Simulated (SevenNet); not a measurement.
## Anti-La2O3-type Mg₃Sb₂

All values below come from the machine-learned potential SevenNet-0 (trained on PBE and PBE+U data).

Cell (relaxed at this level):

```xyz
5
Lattice="4.6286 0.0000 0.0000 -2.3143 4.0085 0.0000 0.0000 0.0000 7.1903" Properties=species:S:1:pos:R:3 pbc="T T T"
Mg     0.0000     0.0000     0.0000
Mg     0.0000     2.6723     4.5597
Mg     2.3143     1.3362     2.6306
Sb     0.0000     2.6723     1.6208
Sb     2.3143     1.3362     5.5694
```

```yaml
lattice_constant_a: 4.629 Å
lattice_parameter_c: 7.190 Å
```

Measured, for comparison: lattice constant a 4.562 Å, lattice parameter c 7.229 Å (299 K, not corrected to a static lattice; as tabulated in arXiv:1807.00599). Computed (rounded) less measured: lattice constant a +1.5 %, lattice parameter c -0.5 %. A static lattice is as a rule a little smaller and stiffer than an uncorrected measurement, which narrows the difference in the lattice parameter c and would widen misses of the other sign.

A machine-learned potential is trained on density-functional data: it inherits that level's misses and adds fitting errors of its own.
